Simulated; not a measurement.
Computed properties of Au

Au (fcc (Cu type), space group No. 225), a = b = c = 4.1573 Å, α = β = γ = 90.00°; the cell used has 1 atom.

Space group Fm-3m (No. 225), fcc (Cu type); conventional cell a = b = c = 4.1573 Å, α = β = γ = 90.00°.

Method: PBE (plane waves, PAW). Structure relaxed to zero pressure with the same functional. Other levels are named where they apply.

### Cell and energy

```json
{
 "volume_per_atom": "17.96 Å³",
 "density": "18.21 g/cm³"
}
```

### Electronic structure

```json
{
 "electronic_character": "metallic (no gap)",
 "Density of states at the Fermi level": "0.29 states/eV per atom (mean over ±0.08 eV)"
}
```

### Mechanics

```json
{
  "Bulk modulus (Birch–Murnaghan fit)": "1390 kbar",
  "Pressure derivative B′": "5.8",
  "Elastic constants (relaxed ions, GPa)": "C11 = 154, C12 = 133, C44 = 25.0",
  "mechanical_stability": "stable (all eigenvalues of C positive)",
  "hill_bulk_and_shear_moduli": "140 and 17.5 GPa",
  "Young's modulus": "50.4 GPa",
  "Poisson's ratio": "0.44",
  "debye_temperature_from_the_elastic_constants": "127 K"
}
```

Measured values beside these (the calculation is for a static lattice, so differences also hold thermal and zero-point effects unless the basis says static lattice):

```tsv
quantity	measured	PBE	basis and source
a (Å)	4.062	4.157	static lattice; 0 K; static lattice: zero-point anharmonic expansion removed; as given in Daniel Mejia-Rodriguez, S. B. Trickey, Physical review. B. (2018), arXiv:1807.09216
B₀ (GPa)	182	139	static lattice; 0 K; 0 K value with the zero-point phonon effect removed; as given in Daniel Mejia-Rodriguez, S. B. Trickey, Physical review. B. (2018), arXiv:1807.09216
C11 (GPa)	202	154	0 K or low temperature; 0 K; extrapolated to 0 K; zero-point effects included; as given in Cristiano Malica, Andrea Dal Corso, Journal of Physics Condensed Matter (2021), arXiv:2109.00459
C12 (GPa)	170	133	0 K or low temperature; 0 K; extrapolated to 0 K; zero-point effects included; as given in Cristiano Malica, Andrea Dal Corso, Journal of Physics Condensed Matter (2021), arXiv:2109.00459
C44 (GPa)	45.4	25.0	0 K or low temperature; 0 K; extrapolated to 0 K; zero-point effects included; as given in Cristiano Malica, Andrea Dal Corso, Journal of Physics Condensed Matter (2021), arXiv:2109.00459
```

Symmetry was held in the PBE relaxation. As this level gives no gap, shear constants depend on the k-mesh and smearing (Fermi–Dirac, 0.1 eV here). Spin–orbit coupling is left out wherever it is not named.

Potentials: the later of the program's two PAW sets.
